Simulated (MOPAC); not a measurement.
**AM1 run of C2H8N2 (ethylenediamine)**

Aim: the adiabatic ionisation energy of C2H8N2 (ethylenediamine) at AM1, from 2 runs. 

The calculation is run with MOPAC 23.2.5.

9 further runs of the same task are left out: 9 set aside as unsound or not needed.

**What was measured.**

From CRC Handbook of Chemistry and Physics, for the gas at 298.15 K: heat of formation -4.3 kcal/mol.

The results are compared with them further down.

### 1 The molecule

C2H8N2: 12 atoms, total charge 0, spin state singlet. SMILES: `NCCN`. All atoms were displaced at random from a relaxed shape. The run starts from this shape.

Bond lengths: N1–C2 1.465 Å, C2–C3 1.532 Å, C3–N4 1.420 Å, N1–H5 1.024 Å, N1–H6 0.993 Å, C2–H7 1.095 Å, C2–H8 1.092 Å, C3–H9 1.100 Å, C3–H10 1.102 Å, N4–H11 1.017 Å, N4–H12 1.051 Å. Some angles: N1–C2–C3 110.8°, C2–C3–N4 116.1°, N1–C2–H7 107.4°, N1–C2–H8 114.1°, C3–C2–H7 107.7°, C3–C2–H8 109.3°, C2–N1–H5 109.8°, C2–N1–H6 111.0°, C2–C3–H9 109.6°, C2–C3–H10 108.8°.

### 2 A geometry optimisation at AM1

The input, calc.mop:

```
AM1 GNORM=0.02 DISP CYCLES=300 MULLIK PRECISE AUX(PRECISION=9) THREADS=1
C2H8N2, AM1

N -0.743662 1 1.214816 1 -0.688229 1
C -0.338952 1 0.575554 1 0.566038 1
C 0.887715 1 -0.316739 1 0.350392 1
N 0.680701 1 -1.487897 1 -0.425177 1
H -1.069414 1 0.504933 1 -1.350433 1
H -1.491081 1 1.851625 1 -0.537857 1
H -0.054775 1 1.370510 1 1.262705 1
H -1.128822 1 -0.007396 1 1.044025 1
H 1.682191 1 0.262562 1 -0.142519 1
H 1.275271 1 -0.631154 1 1.333317 1
H 0.423251 1 -1.270883 1 -1.384960 1
H -0.105730 1 -2.058354 1 -0.025571 1
```

The run is started by

```console
$ mopac calc.mop
```

calc.out:

```text
MOPAC v23.2.5
AM1 CALCULATION RESULTS
[...]
 *  GNORM      - EXIT WHEN GRADIENT NORM DROPS BELOW 0.020
[...]
           Empirical Formula: C2 H8 N2  =    12 atoms
      MOLECULAR POINT GROUP   :   C1
[...]
 CYCLE:     1 TIME:   0.000 TIME LEFT:  2.00D  GRAD.:   103.999 HEAT: -7.966825
[...]
 CYCLE:    67 TIME:   0.000 TIME LEFT:  2.00D  GRAD.:     0.008 HEAT: -11.95567
[...]
     SCF FIELD WAS ACHIEVED
[...]
                              SUM =        -11.95567 KCAL/MOL = FINAL HEAT OF FORMATION
          TOTAL ENERGY            =       -780.83306 EV
          ELECTRONIC ENERGY       =      -2630.83088 EV
          CORE-CORE REPULSION     =       1849.99782 EV
          COSMO AREA              =        105.55 SQUARE ANGSTROMS
          COSMO VOLUME            =         89.99 CUBIC ANGSTROMS
          GRADIENT NORM           =          0.00807          =       0.00233 PER ATOM
          IONIZATION POTENTIAL    =          9.666368 EV
          HOMO LUMO ENERGIES (EV) =         -9.666  3.405
          NO. OF FILLED LEVELS    =         13
          MOLECULAR WEIGHT        =         60.0986         POINT GROUP:  C1
[...]
              NET ATOMIC CHARGES AND DIPOLE CONTRIBUTIONS
  ATOM NO.   TYPE          CHARGE      No. of ELECS.   s-Pop       p-Pop
    1          N          -0.349966        5.3500     1.58082     3.76915
    2          C          -0.122769        4.1228     1.23575     2.88702
    3          C          -0.080580        4.0806     1.22715     2.85343
    4          N          -0.343350        5.3434     1.58374     3.75961
    5          H           0.137265        0.8627     0.86274
    6          H           0.148628        0.8514     0.85137
    7          H           0.094223        0.9058     0.90578
    8          H           0.038014        0.9620     0.96199
    9          H           0.103939        0.8961     0.89606
   10          H           0.090051        0.9099     0.90995
   11          H           0.146882        0.8531     0.85312
   12          H           0.137663        0.8623     0.86234
 DIPOLE           X         Y         Z       TOTAL
 POINT-CHG.    -0.267     0.201     0.443     0.555
 HYBRID        -1.969     0.145     0.137     1.979
 SUM           -2.237     0.346     0.581     2.337
[...]
 * JOB ENDED NORMALLY *
[...]
```

Run time: 0.22 s. Hardware: 1 thread of Arm Neoverse N1, shared host.

The path in brief:

```csv
step,energy from the first frame kept (eV),largest force (eV/Å)
0,0.0000,2.5564
3,-0.1524,0.4595
6,-0.1587,0.3835
9,-0.1635,0.1544
12,-0.1661,0.1829
15,-0.1688,0.0803
18,-0.1695,0.0382
21,-0.1699,0.0228
24,-0.1703,0.0233
27,-0.1710,0.0332
30,-0.1718,0.0360
33,-0.1721,0.0120
36,-0.1722,0.0119
39,-0.1724,0.0611
42,-0.1727,0.0071
45,-0.1728,0.0059
48,-0.1728,0.0133
51,-0.1729,0.0087
54,-0.1730,0.0023
57,-0.1729,0.0527
60,-0.1729,0.0382
63,-0.1730,0.0011
66,-0.1730,0.0002
```

After the run. Bond lengths: N1–C2 1.441 Å, C2–C3 1.545 Å, C3–N4 1.436 Å, N1–H5 1.000 Å, N1–H6 1.000 Å, C2–H7 1.127 Å, C2–H8 1.131 Å, C3–H9 1.126 Å, C3–H10 1.127 Å, N4–H11 1.001 Å, N4–H12 1.001 Å. Some angles: N1–C2–C3 113.4°, C2–C3–N4 117.1°, N1–C2–H7 107.9°, N1–C2–H8 112.5°, C3–C2–H7 107.4°, C3–C2–H8 108.3°, C2–N1–H5 111.4°, C2–N1–H6 110.6°, C2–C3–H9 108.8°, C2–C3–H10 106.7°.

### 3 The doublet cation: a geometry optimisation at AM1

The input, mol.mop:

```
AM1 DISP DOUBLET GNORM=0.05 CHARGE=1 CYCLES=300 THREADS=1 AUX(PRECISION=6)
optimise of C2H8N2

N -0.795112 1 1.166350 1 -0.692317 1
C -0.311393 1 0.619733 1 0.550051 1
C 0.886787 1 -0.339308 1 0.372383 1
N 0.681267 1 -1.497562 1 -0.451584 1
H -1.183674 1 0.454420 1 -1.277457 1
H -1.490715 1 1.864792 1 -0.522862 1
H 0.035858 1 1.477248 1 1.193102 1
H -1.117795 1 0.076107 1 1.127668 1
H 1.755970 1 0.240460 1 -0.048437 1
H 1.172518 1 -0.695681 1 1.402916 1
H 0.588726 1 -1.247313 1 -1.416131 1
H -0.132237 1 -2.006087 1 -0.167138 1
```

The run is started by

```console
$ mopac mol.mop
```

mol.out:

```text
MOPAC v23.2.5
AM1 CALCULATION RESULTS
[...]
 *  GNORM      - EXIT WHEN GRADIENT NORM DROPS BELOW 0.050
[...]
           Empirical Formula: C2 H8 N2  =    12 atoms
      MOLECULAR POINT GROUP   :   C1
[...]
 CYCLE:     1 TIME:   0.008 TIME LEFT:  2.00D  GRAD.:   130.376 HEAT:  201.9945
[...]
 CYCLE:   132 TIME:   0.008 TIME LEFT:  2.00D  GRAD.:     0.257 HEAT:  171.0555
[...]
     SCF FIELD WAS ACHIEVED
[...]
                              SUM =        171.05546 KCAL/MOL = FINAL HEAT OF FORMATION
          TOTAL ENERGY            =       -772.89695 EV
          ELECTRONIC ENERGY       =      -2558.38795 EV
          CORE-CORE REPULSION     =       1785.49100 EV
          COSMO AREA              =        110.24 SQUARE ANGSTROMS
          COSMO VOLUME            =         94.37 CUBIC ANGSTROMS
          GRADIENT NORM           =          0.25679          =       0.07413 PER ATOM
          IONIZATION POTENTIAL    =         13.148787 EV
          ALPHA SOMO LUMO (EV)    =        -13.149 -4.655
          BETA  SOMO LUMO (EV)    =        -16.197 -5.295
          NO. OF ALPHA ELECTRONS  =         13
          NO. OF BETA  ELECTRONS  =         12
          MOLECULAR WEIGHT        =         60.0986         POINT GROUP:  C2
[...]
              NET ATOMIC CHARGES AND DIPOLE CONTRIBUTIONS
  ATOM NO.   TYPE          CHARGE      No. of ELECS.   s-Pop       p-Pop
    1          N          -0.260735        5.2607     1.43858     3.82215
    2          C          -0.078620        4.0786     1.28564     2.79298
    3          C          -0.078926        4.0789     1.28562     2.79330
    4          N          -0.260779        5.2608     1.43862     3.82216
    5          H           0.254414        0.7456     0.74559
    6          H           0.256927        0.7431     0.74307
    7          H           0.167470        0.8325     0.83253
    8          H           0.160793        0.8392     0.83921
    9          H           0.160740        0.8393     0.83926
   10          H           0.167438        0.8326     0.83256
   11          H           0.254394        0.7456     0.74561
   12          H           0.256884        0.7431     0.74312
 DIPOLE           X         Y         Z       TOTAL
 POINT-CHG.    -0.105    -0.075    -0.264     0.293
 HYBRID        -0.169    -0.124    -0.430     0.479
 SUM           -0.273    -0.199    -0.694     0.772
[...]
                    (S**2)  =    0.774885
[...]
 * JOB ENDED NORMALLY *
[...]
```

It took 0.43 s on 1 thread of Arm Neoverse N1, shared host.

The path in brief:

```csv
step,energy from the first frame kept (eV),largest force (eV/Å)
0,0.0000,4.2662
6,-0.5912,1.8523
12,-0.7486,0.7071
18,-0.8832,0.9075
24,-0.9914,0.2386
30,-1.0159,0.2173
36,-1.0523,0.2451
42,-1.1119,0.5301
48,-1.2662,0.6314
54,-1.3208,0.1577
60,-1.3296,0.1073
66,-1.3309,0.1045
72,-1.3389,0.0639
78,-1.3405,0.0693
84,-1.3415,0.0164
90,-1.3416,0.0131
96,-1.3416,0.0055
102,-1.3416,0.0047
108,-1.3416,0.0046
114,-1.3416,0.0047
120,-1.3416,0.0046
126,-1.3416,0.0047
131,-1.3416,0.0046
```

After the run. Bond lengths: N1–C2 1.332 Å, C3–N4 1.332 Å, N1–H5 0.997 Å, N1–H6 0.998 Å, C2–H7 1.109 Å, C2–H8 1.108 Å, C3–H9 1.108 Å, C3–H10 1.109 Å, N4–H11 0.997 Å, N4–H12 0.998 Å. Some angles: N1–C2–H7 118.7°, N1–C2–H8 118.6°, C2–N1–H5 121.5°, C2–N1–H6 121.3°, C3–N4–H11 121.5°, C3–N4–H12 121.3°, N4–C3–H9 118.6°, N4–C3–H10 118.7°, H7–C2–H8 117.8°, H5–N1–H6 116.8°. A long bond or contact: C2–C3 2.146 Å.

### 4 Results

Level: AM1.

| quantity | value |
| --- | --- |
| run 1, AM1: total energy at the end | -28.69509 Eh |
| run 1, AM1: dipole moment | 2.34 D |
| run 1, AM1: HOMO energy | -9.67 eV |
| run 1, AM1: LUMO energy | 3.40 eV |
| run 1, AM1: HOMO–LUMO gap | 13.07 eV |
| run 1, AM1: heat of formation | -12.0 kcal/mol |
| doublet cation: total energy at the end | -28.40344 Eh |
| doublet cation: HOMO energy (over α and β) | -13.15 eV |
| doublet cation: LUMO energy (over α and β) | -5.29 eV |
| doublet cation: heat of formation | 171.1 kcal/mol |
| doublet cation: ⟨S²⟩ | 0.775 |
| adiabatic ionisation energy (to the doublet cation, no zero-point term) | 7.936 eV |

**Reading.** The adiabatic ionisation energy (to the doublet cation, no zero-point term) is 7.94 eV (183 kcal/mol). The second species lost a bond as it relaxed, so this leads to another structure. The optimisation (run 1, AM1) took 66 steps and changed the energy by -0.173 eV. Mulliken charges (run 1, AM1) run from -0.47 on N1 to +0.20 on H6. The measured heat of formation at 298 K is -4.3 kcal/mol (CRC Handbook of Chemistry and Physics); the method is off by -7.7 kcal/mol. The optimisation (doublet cation) took 131 steps and changed the energy by -1.342 eV.
